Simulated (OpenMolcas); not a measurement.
# A workflow on H2CO (formaldehyde)

We compute a single-point energy (HF/def2-TZVPP), then the energy (CASSCF(12,10)/def2-TZVPP), then the energy (CASPT2(12,10)/def2-TZVPP), then a single-point energy, then the energy (SC-NEVPT2(12,10)/def2-TZVPP), then a single-point energy, then a single-point energy (MC-PDFT[tPBE](12,10)/def2-TZVPP) of H2CO (formaldehyde). 

The calculation is run with OpenMolcas 26.06.

**Measured values to compare with.**

From NIST CCCBDB, for the gas: dipole moment 2.33 D.

The runs below are set against these values where they give the same quantity.

## (1) The structure to begin with

H2CO has 4 atoms, charge 0, and is taken as a singlet. As SMILES, `C=O`. The coordinates come from a PBE0-D4/def2-TZVP relaxation.

Bond lengths: C1–O2 1.195 Å, C1–H3 1.109 Å, C1–H4 1.109 Å. Angles: O2–C1–H3 122.0°, O2–C1–H4 122.0°, H3–C1–H4 116.0°.

## (2) The energy at HF/def2-TZVPP (run 1)

Input file step1.input:

```
&GATEWAY
 BasLib=$CurrDir
 Coord
 4
 angstrom
 C       -0.002800      -0.002200      -0.003300
 O        0.692000       0.544400       0.801300
 H       -0.544800       0.559700      -0.790500
 H       -0.144300      -1.101900      -0.007500
 Basis=def2-TZVPP
 Group=NoSym

&SEWARD

&SCF
 PrOrbitals=1 1
```

The basis set def2-TZVPP is read from a file made from the Basis Set Exchange's data (not shown).

Launch:

```
$ export MOLCAS_MEM=1860
$ pymolcas step1.input > step1.log
```

Standard output, cut to the lines that bear on the results:

```text
--- Start Module: gateway ---
[...]
--- Stop Module: gateway /rc=_RC_ALL_IS_WELL_ ---
--- Start Module: seward ---
[...]
      Basis functions           90
--- Stop Module: seward /rc=_RC_ALL_IS_WELL_ ---
[...]
--- Start Module: scf ---
[...]
       Convergence after  11 Iterations
[...]
::    Total SCF energy                               -113.9176640260
[...]
      Total spin, S                                     0.0000000000
[...]
      Total electronic charge=   16.000000
      Total            charge=   -0.000000
[...]
      Dipole Moment (debye):
      Origin of the operator (angstrom)=    0.3446    0.2711    0.3990
                   X= -1.6042E+00               Y= -1.2619E+00               Z= -1.8577E+00           Total=  2.7600E+00
      Quadrupole Moment (debye*angstrom):
[...]
--- Stop Module: scf /rc=_RC_ALL_IS_WELL_ ---
[...]
```

Wall time 4.8 s (1 thread of Intel Xeon 6975P-C (Granite Rapids), shared host); peak memory 0.49 GiB.

## (3) The energy at CASSCF(12,10)/def2-TZVPP (run 2)

Input file step2.input:

```
* CH2O CASSCF
>>> EXPORT MOLCAS_PRINT=2

&GATEWAY
  BasLib=$CurrDir
  Coord
  4
  angstrom
  C       -0.002800      -0.002200      -0.003300
  O        0.692000       0.544400       0.801300
  H       -0.544800       0.559700      -0.790500
  H       -0.144300      -1.101900      -0.007500
  Basis=def2-TZVPP
  Group=NoSym

&SEWARD

&RASSCF
  FileOrb=$CurrDir/step1.ScfOrb
  Spin=1
  Nactel=12 0 0
  Inactive=2
  Ras2=10
  OrbListing=NoCore
```

The basis set def2-TZVPP is read from a file made from the Basis Set Exchange's data (not shown).

Launch:

```
$ export MOLCAS_MEM=1860
$ pymolcas step2.input > step2.log
```

Standard output, cut to the lines that bear on the results:

```text
--- Start Module: gateway ---
[...]
--- Stop Module: gateway /rc=_RC_ALL_IS_WELL_ ---
--- Start Module: seward ---
[...]
      Basis functions           90
--- Stop Module: seward /rc=_RC_ALL_IS_WELL_ ---
[...]
--- Start Module: rasscf ---
[...]
      Number of active orbitals                 10
[...]
      Spin quantum number                      0.0
[...]
      Active orbitals                           10
[...]
      Number of CSFs                         13860
[...]
      Number of root(s) required                 1
[...]
 ###    WARNING: Large orbital rotation.                                     ###
 ###############################################################################
      Molecular orbital  10 of symmetry 1 MO space 2  weight is    0.487600
[...]
 ###    WARNING: Large orbital rotation.                                     ###
 ###############################################################################
      Molecular orbital  11 of symmetry 1 MO space 2  weight is    0.113069
[...]
      Convergence after 19 iterations
[...]
      printout of CI-coefficients larger than  0.05 for root  1
      energy=    -114.050828
      conf/sym  1111111111     Coeff  Weight
             1  2222220000  -0.96871 0.93839
            38  2222uud00d  -0.05544 0.00307
           216  2222022000   0.13716 0.01881
           272  222ud2u0d0   0.05518 0.00304
           969  222uu2d0d0   0.05222 0.00273
      Natural orbitals and occupation numbers for root  1
      sym 1:   1.997726   1.988100   1.990227   1.977023   1.940734   1.979236   0.062035   0.016665   0.024070   0.024185
      ************************************************************************************************************************
      *                                                    Final results                                                     *
[...]
::    RASSCF root number  1 Total energy:   -114.05082783
[...]
      Total electronic charge=   16.000000
      Total            charge=   -0.000000
[...]
      Dipole Moment (debye):
      Origin of the operator (angstrom)=    0.3446    0.2711    0.3990
                   X= -1.2019E+00               Y= -9.4671E-01               Z= -1.3917E+00           Total=  2.0683E+00
      Quadrupole Moment (debye*angstrom):
[...]
--- Stop Module: rasscf /rc=_RC_ALL_IS_WELL_ ---
[...]
```

It took 12 s on 1 thread of Intel Xeon 6975P-C (Granite Rapids), shared host; peak memory 0.49 GiB.

## (4) A single-point energy at CASPT2(12,10)/def2-TZVPP (run 3)

Input file step3.input:

```
&GATEWAY
 BASLIB
 $CurrDir
 COORD
 4
 angstrom
 C       -0.002800      -0.002200      -0.003300
 O        0.692000       0.544400       0.801300
 H       -0.544800       0.559700      -0.790500
 H       -0.144300      -1.101900      -0.007500
 BASIS
 def2-TZVPP
 GROUP
 NoSym

&SEWARD

&RASSCF
 FILEORB
 $CurrDir/step2.RasOrb
 SPIN
 1
 NACTEL
 12 0 0
 INACTIVE
 2
 RAS2
 10
 ORBLISTING
 NoCore

&CASPT2
 IPEA
 0.25
 IMAGINARY
 0.1
 FROZEN
 2
```

The basis set def2-TZVPP is read from a file made from the Basis Set Exchange's data (not shown).

Launch:

```
$ export MOLCAS_MEM=1860
$ pymolcas step3.input > step3.log
```

Standard output, cut to the lines that bear on the results:

```text
--- Start Module: gateway ---
[...]
--- Stop Module: gateway /rc=_RC_ALL_IS_WELL_ ---
[...]
      Basis functions           90
[...]
--- Start Module: rasscf ---
[...]
      Number of active orbitals                 10
[...]
      Spin quantum number                      0.0
[...]
      Active orbitals                           10
[...]
      Number of CSFs                         13860
[...]
      Number of root(s) required                 1
[...]
      Convergence after 21 iterations
[...]
      printout of CI-coefficients larger than  0.05 for root  1
      energy=    -114.052541
      conf/sym  1111111111     Coeff  Weight
             1  2222220000   0.96967 0.94026
            25  2222udu0d0   0.06040 0.00365
            26  2222uud0d0  -0.05673 0.00322
           216  2222022000  -0.13524 0.01829
           386  2u22d2u00d   0.05004 0.00250
           506  2220220002  -0.05142 0.00264
[...]
      Natural orbitals and occupation numbers for root  1
      sym 1:   1.997360   1.983325   1.998653   1.975904   1.942910   1.978823   0.059851   0.013871   0.022465   0.026838
      ************************************************************************************************************************
      *                                                    Final results                                                     *
[...]
::    RASSCF root number  1 Total energy:   -114.05254063
[...]
      Total electronic charge=   16.000000
      Total            charge=   -0.000000
[...]
      Dipole Moment (debye):
      Origin of the operator (angstrom)=    0.3446    0.2711    0.3990
                   X= -1.2717E+00               Y= -9.8217E-01               Z= -1.4756E+00           Total=  2.1816E+00
      Quadrupole Moment (debye*angstrom):
[...]
--- Stop Module: rasscf /rc=_RC_ALL_IS_WELL_ ---
[...]
--- Start Module: caspt2 ---
[...]
 ###    WARNING: User changed nr of frozen orbitals.                         ###
 ###############################################################################
[...]
      E2 (Variational):          -0.2552917957
      Total energy:            -114.3078324208
[...]
      Reference weight:           0.94523
[...]
::    CASPT2 Root  1     Total energy:   -114.30783242
[...]
--- Stop Module: caspt2 /rc=_RC_ALL_IS_WELL_ ---
[...]
```

Run time: 18 s. Hardware: 1 thread of Intel Xeon 6975P-C (Granite Rapids), shared host; peak memory 0.49 GiB.

## (5) The energy at CASPT2[IPEA 0](12,10)/def2-TZVPP (run 4)

Input file step4.inp:

```
* CH2O CASPT2

&gateway
 baslib
 $CurrDir
 coord
 4
 angstrom
 C       -0.002800      -0.002200      -0.003300
 O        0.692000       0.544400       0.801300
 H       -0.544800       0.559700      -0.790500
 H       -0.144300      -1.101900      -0.007500
 basis
 def2-TZVPP
 group
 NoSym

&seward

&rasscf
 fileorb
 $CurrDir/step2.RasOrb
 spin
 1
 nactel
 12 0 0
 inactive
 2
 ras2
 10
 orblisting
 NoCore

&caspt2
 ipea
 0
 imaginary
 0.1
 frozen
 2
```

The basis set def2-TZVPP is read from a file made from the Basis Set Exchange's data (not shown).

Launch:

```
$ export MOLCAS_MEM=1860
$ pymolcas step4.inp > step4.log
```

Standard output, cut to the lines that bear on the results:

```text
--- Start Module: gateway ---
[...]
--- Stop Module: gateway /rc=_RC_ALL_IS_WELL_ ---
[...]
      Basis functions           90
[...]
--- Start Module: rasscf ---
[...]
      Number of active orbitals                 10
[...]
      Spin quantum number                      0.0
[...]
      Active orbitals                           10
[...]
      Number of CSFs                         13860
[...]
      Number of root(s) required                 1
[...]
      Convergence after 21 iterations
[...]
      printout of CI-coefficients larger than  0.05 for root  1
      energy=    -114.052541
      conf/sym  1111111111     Coeff  Weight
             1  2222220000   0.96967 0.94026
            25  2222udu0d0   0.06040 0.00365
            26  2222uud0d0  -0.05673 0.00322
           216  2222022000  -0.13524 0.01829
           386  2u22d2u00d   0.05004 0.00250
           506  2220220002  -0.05142 0.00264
[...]
      Natural orbitals and occupation numbers for root  1
      sym 1:   1.997360   1.983325   1.998653   1.975904   1.942910   1.978823   0.059851   0.013871   0.022465   0.026838
      ************************************************************************************************************************
      *                                                    Final results                                                     *
[...]
::    RASSCF root number  1 Total energy:   -114.05254063
[...]
      Total electronic charge=   16.000000
      Total            charge=   -0.000000
[...]
      Dipole Moment (debye):
      Origin of the operator (angstrom)=    0.3446    0.2711    0.3990
                   X= -1.2717E+00               Y= -9.8217E-01               Z= -1.4756E+00           Total=  2.1816E+00
      Quadrupole Moment (debye*angstrom):
[...]
--- Stop Module: rasscf /rc=_RC_ALL_IS_WELL_ ---
[...]
--- Start Module: caspt2 ---
[...]
 ###    WARNING: User changed nr of frozen orbitals.                         ###
 ###############################################################################
[...]
      E2 (Variational):          -0.2565457781
      Total energy:            -114.3090864032
[...]
      Reference weight:           0.94445
[...]
::    CASPT2 Root  1     Total energy:   -114.30908640
[...]
--- Stop Module: caspt2 /rc=_RC_ALL_IS_WELL_ ---
[...]
```

Run time: 19 s. Hardware: 1 thread of Intel Xeon 6975P-C (Granite Rapids), shared host; peak memory 0.49 GiB.

[end of part 1 of 2]
